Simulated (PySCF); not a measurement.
# Si₃H₈: NMR shifts at several levels of theory

How much do the NMR shifts of Si₃H₈ (`[SiH3][SiH2][SiH3]`) depend on the level of theory, and what does each level cost?

The runs use PySCF 2.14.0, with density-fitted response routines of our own; the level of theory stands in each step. All values are computed, except where a source is named. Atoms are numbered from 0 throughout.

**Experimental background.**

C. Corminboeuf, T. Heine, J. Weber, Chem. Phys. Lett. 357 (2002) 1 reports: 29Si shift of Si0, Si2 against TMS (phase not stated) -98 ppm; 29Si shift of Si1 against TMS (phase not stated) -115.7 ppm.

The runs below are set against these values where they give the same quantity.

### 1 The starting structure

11 atoms, charge 0, multiplicity 1; geometry from: GFN2-xTB. The atoms were then displaced at random by about 0.03 Å, so the start is not that level's minimum.

Bonds of the start (Å): Si0–Si1 2.33, Si1–Si2 2.36, Si0–H3 1.48, Si0–H4 1.55, Si0–H5 1.50, Si1–H6 1.48, Si1–H7 1.47, Si2–H8 1.40, Si2–H9 1.51, Si2–H10 1.45.

### 2 Relaxing the molecule at PBE0-D3(BJ)/def2-SVP

What the job is given:

```
{"job": {"xc": "PBE0", "basis": "def2-SVP", "d3": "d3bj", "grid": 1, "shake": 0.03, "kind": "geom"}, "charge": 0, "multiplicity": 1}
Si     1.916810     0.639330     0.003000
Si     0.158530    -0.885370    -0.134430
Si    -2.045000    -0.078200     0.067650
H      3.307200     0.186050    -0.190610
H      1.688310     1.733730    -1.064260
H      1.837050     1.421950     1.275460
H      0.451690    -1.931970     0.873470
H      0.334360    -1.584270    -1.418420
H     -2.392770     0.760320    -0.998180
H     -2.117310     0.780880     1.304540
H     -3.029970    -1.122620     0.260740
```

The run is started by

```bash
$ OMP_NUM_THREADS=1 python probes_run.py task.json out
```

The driver reads the jobs from task.json and runs them one after another.

Output:

```text
step   0  E = -872.61588373  max force = 0.037270
step   1  E = -872.62492086  max force = 0.009948
step   2  E = -872.62591891  max force = 0.004117
step   3  E = -872.62610080  max force = 0.000887
step   4  E = -872.62614265  max force = 0.000672
step   5  E = -872.62617748  max force = 0.000583
step   6  E = -872.62619573  max force = 0.000532
step   7  E = -872.62621110  max force = 0.000250
step   8  E = -872.62622163  max force = 0.000243
optimisation converged
```

Run time: 25 s. Hardware: 1 thread of Arm Neoverse V1, shared host; peak memory 0.37 GiB.

Relaxation path:

```tsv
step	energy from step 0 (eV)	largest force component (eV/Å)
0	0.0000	1.9165
1	-0.2459	0.5115
2	-0.2731	0.2117
3	-0.2780	0.0456
4	-0.2792	0.0346
5	-0.2801	0.0300
6	-0.2806	0.0274
7	-0.2810	0.0129
8	-0.2813	0.0125
```

Distances of close pairs at the start and the end, largest changes first:

```tsv
bond	before (Å)	after (Å)	change (Å)
Si2–H8	1.400	1.496	+0.096
Si0–H4	1.546	1.496	-0.050
Si2–H10	1.449	1.495	+0.047
Si1–H7	1.472	1.498	+0.025
Si0–H3	1.475	1.495	+0.020
Si1–H6	1.482	1.497	+0.015
Si0–Si1	2.331	2.344	+0.013
Si2–H9	1.508	1.496	-0.012
```

The end geometry stands in the next job.

```tsv
at the end point	value
rotational constants (GHz, main isotopes)	8.815, 2.044, 1.762
dipole moment (D)	0.10
```

### 3 Shielding tensors: WP04/pcSseg-2

What the job is given:

```
{"job": {"kind": "nmr", "xc": "WP04", "basis": "pcSseg-2", "pop": false}, "charge": 0, "multiplicity": 1}
Si     1.810317     0.720154    -0.016454
Si     0.203614    -0.983951    -0.119557
Si    -1.929062    -0.033036     0.100049
H      3.198369     0.186249    -0.170148
H      1.551796     1.715142    -1.102979
H      1.702765     1.419269     1.301693
H      0.441668    -1.974888     0.977653
H      0.302160    -1.697572    -1.432720
H     -2.183020     0.880215    -1.057753
H     -1.993343     0.767825     1.361775
H     -2.996364    -1.079578     0.137401
```

Level: GIAO WP04/pcSseg-2 NMR shielding, non-relativistic, gas phase.

Output:

```text
coarse grid: 9832 points
cycle   1  E = -883.3999944478  dE = -4.171e-01  |g| = 2.546e-01  |ddm| = 2.331e+00
cycle   2  E = -883.4089425223  dE = -8.948e-03  |g| = 1.107e-01  |ddm| = 3.174e-01
cycle   3  E = -883.4100612064  dE = -1.119e-03  |g| = 1.344e-02  |ddm| = 6.797e-02
cycle   4  E = -883.4100894272  dE = -2.822e-05  |g| = 4.164e-03  |ddm| = 1.720e-02
cycle   5  E = -883.4100932616  dE = -3.834e-06  |g| = 1.033e-03  |ddm| = 4.581e-03
final grid: 78760 points
cycle   6  E = -883.4233646963  dE = -2.573e-05  |g| = 2.663e-03  |ddm| = 2.287e-02
cycle   7  E = -883.4233649652  dE = -2.690e-07  |g| = 1.822e-03  |ddm| = 3.676e-03
cycle   8  E = -883.4233655521  dE = -5.869e-07  |g| = 2.520e-04  |ddm| = 1.682e-03
cycle   9  E = -883.4233655704  dE = -1.831e-08  |g| = 8.263e-05  |ddm| = 3.612e-04
cycle  10  E = -883.4233655727  dE = -2.251e-09  |g| = 1.339e-05  |ddm| = 9.700e-05
cycle  11  E = -883.4233655727  dE = -3.479e-11  |g| = 1.845e-06  |ddm| = 1.305e-05
converged SCF energy = -883.4233655727

GIAO shielding tensors (ppm)
atom      isotropic    diamagn.    paramagn.     s11        s22        s33       span
  0 Si     417.461     882.046    -464.584    409.364    414.205    428.813     19.449
  1 Si     425.123     883.703    -458.581    419.837    425.548    429.982     10.145
  2 Si     417.415     882.049    -464.634    409.816    413.846    428.582     18.766
  3 H       28.311      29.104      -0.793     25.434     26.214     33.284      7.850
  4 H       28.472      30.500      -2.028     25.648     26.901     32.867      7.219
  5 H       28.465      30.475      -2.010     25.649     26.873     32.873      7.225
  6 H       28.581      30.309      -1.727     25.778     26.455     33.510      7.732
  7 H       28.579      30.317      -1.738     25.809     26.441     33.488      7.678
  8 H       28.454      30.427      -1.974     25.677     26.800     32.885      7.209
  9 H       28.472      30.536      -2.064     25.618     26.949     32.848      7.230
 10 H       28.306      29.122      -0.815     25.428     26.219     33.271      7.844
```

It took 19 s on 1 thread of Arm Neoverse V1, shared host; peak memory 0.92 GiB.

The references, computed at this level on geometries of the same kind, shield at (ppm): 1H TMS 31.61, 29Si TMS 328.0. Their shielding less the atom's gives the shift. The references are single molecules in the gas phase. Atoms listed in one row are averaged.

```tsv
atoms	environment	σ (ppm)	δ (ppm)	measured
H3, H4, H5, H8, H9, H10	hydrogen on a silicon bonded to Si	28.41	3.20	–
H6, H7	hydrogen on a silicon bonded to 2 Si	28.58	3.03	–
Si0, Si2	silicon bonded to Si, 3 H	417.4	-89.4	-98.0
Si1	silicon bonded to 2 Si, 2 H	425.1	-97.1	-115.7
```

Measured values: C. Corminboeuf, T. Heine, J. Weber, Chem. Phys. Lett. 357 (2002) 1, against TMS.

### 4 Nuclear shieldings: B97-2/pcSseg-2

Same as in step 3 but for these lines:

```diff
@@ -1,2 +1,2 @@
-{"job": {"kind": "nmr", "xc": "WP04", "basis": "pcSseg-2", "pop": false}, "charge": 0, "multiplicity": 1}
+{"job": {"kind": "nmr", "xc": "B97-2", "basis": "pcSseg-2", "pop": false}, "charge": 0, "multiplicity": 1}
 Si     1.810317     0.720154    -0.016454
```

Level: GIAO B97-2/pcSseg-2 NMR shielding, non-relativistic, gas phase.

Output:

```text
coarse grid: 9832 points
cycle   1  E = -873.3463304298  dE = -3.810e-01  |g| = 1.337e-01  |ddm| = 2.321e+00
cycle   2  E = -873.3500652310  dE = -3.735e-03  |g| = 5.471e-02  |ddm| = 1.706e-01
cycle   3  E = -873.3505052732  dE = -4.400e-04  |g| = 1.917e-02  |ddm| = 6.031e-02
cycle   4  E = -873.3506101364  dE = -1.049e-04  |g| = 4.791e-03  |ddm| = 2.407e-02
cycle   5  E = -873.3506182862  dE = -8.150e-06  |g| = 4.896e-04  |ddm| = 5.994e-03
final grid: 78760 points
cycle   6  E = -873.3589891325  dE = -4.166e-05  |g| = 5.001e-03  |ddm| = 2.466e-02
cycle   7  E = -873.3589899640  dE = -8.315e-07  |g| = 1.776e-03  |ddm| = 2.032e-03
cycle   8  E = -873.3589901403  dE = -1.763e-07  |g| = 2.086e-04  |ddm| = 8.239e-04
cycle   9  E = -873.3589901528  dE = -1.250e-08  |g| = 7.698e-05  |ddm| = 2.931e-04
cycle  10  E = -873.3589901544  dE = -1.624e-09  |g| = 6.424e-06  |ddm| = 8.150e-05
cycle  11  E = -873.3589901544  dE = -5.912e-12  |g| = 8.967e-07  |ddm| = 7.691e-06
converged SCF energy = -873.3589901544

GIAO shielding tensors (ppm)
atom      isotropic    diamagn.    paramagn.     s11        s22        s33       span
  0 Si     451.080     880.105    -429.024    445.093    449.390    458.759     13.666
  1 Si     464.357     881.472    -417.115    458.932    459.590    474.549     15.617
  2 Si     451.058     880.104    -429.047    445.630    449.005    458.538     12.907
  3 H       27.630      28.489      -0.859     24.471     25.391     33.027      8.556
  4 H       27.806      29.560      -1.754     24.733     26.127     32.557      7.823
  5 H       27.799      29.542      -1.742     24.735     26.095     32.568      7.833
  6 H       27.913      29.448      -1.535     24.806     25.626     33.308      8.502
  7 H       27.910      29.453      -1.542     24.840     25.609     33.282      8.442
  8 H       27.787      29.503      -1.716     24.764     26.016     32.580      7.816
  9 H       27.808      29.588      -1.780     24.704     26.181     32.540      7.836
 10 H       27.625      28.501      -0.876     24.464     25.397     33.013      8.550
```

Wall time 19 s (1 thread of Arm Neoverse V1, shared host); peak memory 0.92 GiB.

This run: δ Si0 -103.5, Si1 -116.8, H3 3.62, H6 3.45 ppm (means over like atoms).

### 5 Shielding tensors: BHandHLYP/pcSseg-2

Same as in step 4 but for these lines:

```diff
@@ -1,2 +1,2 @@
-{"job": {"kind": "nmr", "xc": "B97-2", "basis": "pcSseg-2", "pop": false}, "charge": 0, "multiplicity": 1}
+{"job": {"kind": "nmr", "xc": "BHandHLYP", "basis": "pcSseg-2", "pop": false}, "charge": 0, "multiplicity": 1}
 Si     1.810317     0.720154    -0.016454
```

With the program's defaults for keys left out, this is: GIAO BHandHLYP/pcSseg-2 NMR shielding, non-relativistic, gas phase.

Output:

```text
coarse grid: 9832 points
cycle   1  E = -873.2900776200  dE = -4.276e-01  |g| = 1.862e-01  |ddm| = 2.266e+00
cycle   2  E = -873.3019829716  dE = -1.191e-02  |g| = 7.107e-02  |ddm| = 2.341e-01
cycle   3  E = -873.3030925348  dE = -1.110e-03  |g| = 2.214e-02  |ddm| = 9.132e-02
cycle   4  E = -873.3032381823  dE = -1.456e-04  |g| = 3.346e-03  |ddm| = 2.752e-02
cycle   5  E = -873.3032412232  dE = -3.041e-06  |g| = 4.177e-04  |ddm| = 3.456e-03
final grid: 78760 points
cycle   6  E = -873.3103866373  dE = -5.927e-06  |g| = 1.040e-03  |ddm| = 8.896e-03
cycle   7  E = -873.3103867415  dE = -1.042e-07  |g| = 4.981e-04  |ddm| = 1.228e-03
cycle   8  E = -873.3103867750  dE = -3.343e-08  |g| = 4.574e-05  |ddm| = 3.789e-04
cycle   9  E = -873.3103867755  dE = -5.077e-10  |g| = 1.582e-05  |ddm| = 7.188e-05
converged SCF energy = -873.3103867755

GIAO shielding tensors (ppm)
atom      isotropic    diamagn.    paramagn.     s11        s22        s33       span
  0 Si     447.317     878.418    -431.101    441.182    445.543    455.226     14.044
  1 Si     458.184     879.828    -421.644    452.368    453.960    468.224     15.856
  2 Si     447.313     878.418    -431.105    441.747    445.202    454.990     13.243
  3 H       27.800      28.499      -0.700     24.636     25.567     33.196      8.560
  4 H       27.965      29.513      -1.548     24.887     26.270     32.737      7.849
  5 H       27.958      29.495      -1.537     24.889     26.239     32.746      7.856
  6 H       28.110      29.414      -1.304     25.028     25.806     33.495      8.467
  7 H       28.107      29.420      -1.313     25.063     25.790     33.470      8.407
  8 H       27.946      29.456      -1.511     24.917     26.162     32.759      7.842
  9 H       27.966      29.540      -1.574     24.857     26.323     32.719      7.862
 10 H       27.795      28.510      -0.715     24.630     25.574     33.183      8.553
```

It took 18 s on 1 thread of Arm Neoverse V1, shared host; peak memory 0.92 GiB.

This run: δ Si0 -101.6, Si1 -112.4, H3 3.54, H6 3.34 ppm (means over like atoms).

### 6 Shielding tensors: CAM-B3LYP/pcSseg-2

Same as in step 5 but for these lines:

```diff
@@ -1,2 +1,2 @@
-{"job": {"kind": "nmr", "xc": "BHandHLYP", "basis": "pcSseg-2", "pop": false}, "charge": 0, "multiplicity": 1}
+{"job": {"kind": "nmr", "xc": "CAM-B3LYP", "basis": "pcSseg-2", "pop": false}, "charge": 0, "multiplicity": 1}
 Si     1.810317     0.720154    -0.016454
```

Level: GIAO CAM-B3LYP/pcSseg-2 NMR shielding, non-relativistic, gas phase.

Output:

```text
coarse grid: 9832 points
cycle   1  E = -873.3080291457  dE = -4.304e-01  |g| = 1.908e-01  |ddm| = 2.277e+00
cycle   2  E = -873.3176932935  dE = -9.664e-03  |g| = 8.908e-02  |ddm| = 2.168e-01
cycle   3  E = -873.3190773684  dE = -1.384e-03  |g| = 1.925e-02  |ddm| = 9.037e-02
cycle   4  E = -873.3191965151  dE = -1.191e-04  |g| = 3.142e-03  |ddm| = 2.994e-02
cycle   5  E = -873.3191990826  dE = -2.568e-06  |g| = 5.800e-04  |ddm| = 3.606e-03
final grid: 78760 points
cycle   6  E = -873.3293948183  dE = -8.995e-06  |g| = 1.353e-03  |ddm| = 1.016e-02
cycle   7  E = -873.3293949445  dE = -1.261e-07  |g| = 6.617e-04  |ddm| = 1.391e-03
cycle   8  E = -873.3293949856  dE = -4.117e-08  |g| = 5.463e-05  |ddm| = 3.981e-04
cycle   9  E = -873.3293949862  dE = -5.750e-10  |g| = 1.560e-05  |ddm| = 8.264e-05
converged SCF energy = -873.3293949862

GIAO shielding tensors (ppm)
atom      isotropic    diamagn.    paramagn.     s11        s22        s33       span
  0 Si     437.400     879.163    -441.763    430.830    435.253    446.116     15.286
  1 Si     448.020     880.365    -432.344    442.308    444.560    457.194     14.886
  2 Si     437.385     879.162    -441.777    431.391    434.879    445.884     14.493
  3 H       27.635      28.346      -0.711     24.474     25.414     33.018      8.544
  4 H       27.800      29.279      -1.479     24.729     26.124     32.546      7.818
  5 H       27.794      29.263      -1.469     24.731     26.093     32.557      7.826
  6 H       27.923      29.174      -1.251     24.840     25.660     33.269      8.429
  7 H       27.921      29.180      -1.259     24.876     25.643     33.244      8.367
  8 H       27.781      29.226      -1.444     24.758     26.015     32.570      7.812
  9 H       27.802      29.305      -1.503     24.699     26.178     32.529      7.830
 10 H       27.630      28.356      -0.726     24.467     25.420     33.004      8.537
```

It took 26 s on 1 thread of Arm Neoverse V1, shared host; peak memory 1.1 GiB.

Key values: δ Si0 -108.4, Si1 -119.1, H3 3.60, H6 3.42 ppm (means over like atoms).

### 7 NMR shieldings: wB97X-D/pcSseg-2

Same as in step 6 but for these lines:

```diff
@@ -1,2 +1,2 @@
-{"job": {"kind": "nmr", "xc": "CAM-B3LYP", "basis": "pcSseg-2", "pop": false}, "charge": 0, "multiplicity": 1}
+{"job": {"kind": "nmr", "xc": "wB97X-D", "basis": "pcSseg-2", "pop": false}, "charge": 0, "multiplicity": 1}
 Si     1.810317     0.720154    -0.016454
```

Level: GIAO wB97X-D/pcSseg-2 NMR shielding, non-relativistic, gas phase.

Output:

```text
coarse grid: 9832 points
cycle   1  E = -873.2788548493  dE = -4.503e-01  |g| = 1.899e-01  |ddm| = 2.293e+00
cycle   2  E = -873.2898024486  dE = -1.095e-02  |g| = 8.132e-02  |ddm| = 2.130e-01
cycle   3  E = -873.2912003116  dE = -1.398e-03  |g| = 2.127e-02  |ddm| = 9.020e-02
cycle   4  E = -873.2913688830  dE = -1.686e-04  |g| = 3.031e-03  |ddm| = 3.776e-02
cycle   5  E = -873.2913730737  dE = -4.191e-06  |g| = 8.270e-04  |ddm| = 6.337e-03
final grid: 78760 points
cycle   6  E = -873.3103798599  dE = -6.792e-05  |g| = 2.649e-03  |ddm| = 2.501e-02
cycle   7  E = -873.3103811610  dE = -1.301e-06  |g| = 9.445e-04  |ddm| = 3.222e-03
cycle   8  E = -873.3103812570  dE = -9.594e-08  |g| = 1.923e-04  |ddm| = 6.476e-04
cycle   9  E = -873.3103812707  dE = -1.380e-08  |g| = 2.982e-05  |ddm| = 3.053e-04
cycle  10  E = -873.3103812714  dE = -6.416e-10  |g| = 1.173e-05  |ddm| = 7.769e-05
converged SCF energy = -873.3103812714

GIAO shielding tensors (ppm)
atom      isotropic    diamagn.    paramagn.     s11        s22        s33       span
  0 Si     447.730     879.681    -431.951    442.124    446.607    454.457     12.333
  1 Si     461.766     881.020    -419.254    456.069    456.347    472.883     16.814
  2 Si     447.684     879.673    -431.989    442.620    446.233    454.201     11.581
  3 H       27.620      28.373      -0.754     24.412     25.366     33.080      8.668
  4 H       27.767      29.403      -1.636     24.637     26.069     32.595      7.958
  5 H       27.762      29.389      -1.627     24.641     26.038     32.607      7.967
  6 H       27.896      29.304      -1.408     24.734     25.580     33.374      8.640
  7 H       27.894      29.311      -1.417     24.768     25.564     33.350      8.581
  8 H       27.750      29.346      -1.597     24.668     25.961     32.620      7.952
  9 H       27.769      29.433      -1.663     24.608     26.123     32.577      7.969
 10 H       27.613      28.384      -0.770     24.404     25.373     33.064      8.660
```

Wall time 25 s (1 thread of Arm Neoverse V1, shared host); peak memory 0.96 GiB.

In short: δ Si0 -107.0, Si1 -121.1, H3 3.64, H6 3.46 ppm (means over like atoms).

### 8 NMR shieldings: LC-wPBE/pcSseg-2

Same as in step 7 but for these lines:

```diff
@@ -1,2 +1,2 @@
-{"job": {"kind": "nmr", "xc": "wB97X-D", "basis": "pcSseg-2", "pop": false}, "charge": 0, "multiplicity": 1}
+{"job": {"kind": "nmr", "xc": "LC-wPBE", "basis": "pcSseg-2", "pop": false}, "charge": 0, "multiplicity": 1}
 Si     1.810317     0.720154    -0.016454
```

With the program's defaults for keys left out, this is: GIAO LC-wPBE/pcSseg-2 NMR shielding, non-relativistic, gas phase.

Output:

```text
coarse grid: 9832 points
cycle   1  E = -873.0056690912  dE = -4.809e-01  |g| = 2.442e-01  |ddm| = 2.293e+00
cycle   2  E = -873.0254114074  dE = -1.974e-02  |g| = 1.070e-01  |ddm| = 2.635e-01
cycle   3  E = -873.0275541123  dE = -2.143e-03  |g| = 2.574e-02  |ddm| = 1.020e-01
cycle   4  E = -873.0278804128  dE = -3.263e-04  |g| = 4.020e-03  |ddm| = 5.404e-02
cycle   5  E = -873.0278899185  dE = -9.506e-06  |g| = 1.016e-03  |ddm| = 9.210e-03
final grid: 78760 points
cycle   6  E = -873.0492204314  dE = -7.722e-05  |g| = 5.981e-03  |ddm| = 1.821e-02
cycle   7  E = -873.0492224836  dE = -2.052e-06  |g| = 2.860e-03  |ddm| = 2.604e-03
cycle   8  E = -873.0492228901  dE = -4.064e-07  |g| = 1.715e-04  |ddm| = 1.013e-03
cycle   9  E = -873.0492229193  dE = -2.920e-08  |g| = 4.823e-05  |ddm| = 5.360e-04
cycle  10  E = -873.0492229215  dE = -2.271e-09  |g| = 1.689e-05  |ddm| = 1.820e-04
cycle  11  E = -873.0492229217  dE = -1.476e-10  |g| = 1.909e-06  |ddm| = 4.445e-05
converged SCF energy = -873.0492229217

GIAO shielding tensors (ppm)
atom      isotropic    diamagn.    paramagn.     s11        s22        s33       span
  0 Si     453.789     879.353    -425.564    449.058    453.730    458.578      9.520
  1 Si     470.247     880.539    -410.293    462.900    464.092    483.748     20.848
  2 Si     453.774     879.351    -425.577    449.613    453.365    458.345      8.731
  3 H       27.659      28.355      -0.696     24.378     25.365     33.234      8.857
  4 H       27.791      29.280      -1.489     24.570     26.056     32.746      8.176
  5 H       27.784      29.263      -1.479     24.573     26.025     32.755      8.183
  6 H       27.939      29.156      -1.217     24.680     25.546     33.590      8.909
  7 H       27.936      29.161      -1.225     24.713     25.531     33.565      8.852
  8 H       27.772      29.226      -1.454     24.600     25.948     32.769      8.169
  9 H       27.792      29.306      -1.514     24.540     26.110     32.728      8.188
 10 H       27.654      28.365      -0.711     24.371     25.371     33.221      8.850
```

Wall time 33 s (1 thread of Arm Neoverse V1, shared host); peak memory 0.93 GiB.

Key values: δ Si0 -107.1, Si1 -123.6, H3 3.57, H6 3.38 ppm (means over like atoms).

### 9 Shielding tensors: PBE0/STO-3G

Same as in step 8 but for these lines:

```diff
@@ -1,2 +1,2 @@
-{"job": {"kind": "nmr", "xc": "LC-wPBE", "basis": "pcSseg-2", "pop": false}, "charge": 0, "multiplicity": 1}
+{"job": {"kind": "nmr", "xc": "PBE0", "basis": "STO-3G", "pop": true}, "charge": 0, "multiplicity": 1}
 Si     1.810317     0.720154    -0.016454
```

Method: GIAO PBE0/STO-3G NMR shielding, non-relativistic, gas phase.

Output:

```text
coarse grid: 9832 points
cycle   1  E = -862.8942159478  dE = -8.861e-01  |g| = 9.658e-02  |ddm| = 3.303e+00
cycle   2  E = -862.8970520641  dE = -2.836e-03  |g| = 5.765e-02  |ddm| = 2.818e-01
cycle   3  E = -862.8983954898  dE = -1.343e-03  |g| = 3.506e-03  |ddm| = 1.054e-01
cycle   4  E = -862.8984012169  dE = -5.727e-06  |g| = 9.455e-04  |ddm| = 8.611e-03
final grid: 78760 points
cycle   5  E = -862.8602961965  dE = -1.976e-06  |g| = 1.332e-03  |ddm| = 6.622e-03
cycle   6  E = -862.8602965960  dE = -3.995e-07  |g| = 9.659e-04  |ddm| = 4.283e-03
cycle   7  E = -862.8602969932  dE = -3.972e-07  |g| = 4.267e-05  |ddm| = 1.782e-03
cycle   8  E = -862.8602969939  dE = -7.224e-10  |g| = 9.603e-06  |ddm| = 9.252e-05
converged SCF energy = -862.8602969939

GIAO shielding tensors (ppm)
atom      isotropic    diamagn.    paramagn.     s11        s22        s33       span
  0 Si     599.193     870.748    -271.555    587.039    595.666    614.875     27.836
  1 Si     600.327     872.199    -271.872    592.586    597.457    610.938     18.352
  2 Si     598.981     870.752    -271.771    587.005    595.199    614.740     27.735
  3 H       31.114      30.380       0.734     27.428     28.198     37.715     10.287
  4 H       31.147      32.247      -1.101     27.232     29.037     37.171      9.939
  5 H       31.140      32.216      -1.076     27.233     29.012     37.175      9.942
  6 H       31.271      31.837      -0.566     27.425     28.496     37.892     10.466
  7 H       31.268      31.855      -0.588     27.429     28.485     37.889     10.460
  8 H       31.124      32.153      -1.030     27.257     28.933     37.182      9.925
  9 H       31.146      32.300      -1.154     27.210     29.092     37.137      9.927
 10 H       31.109      30.407       0.702     27.414     28.205     37.708     10.295
```

It took 1.9 s on 1 thread of Arm Neoverse V1, shared host; peak memory 0.43 GiB.

Key values: δ Si0 -81.5, Si1 -82.7, H3 1.48, H6 1.34 ppm (means over like atoms).

(Part 1 of 2 ends here.)
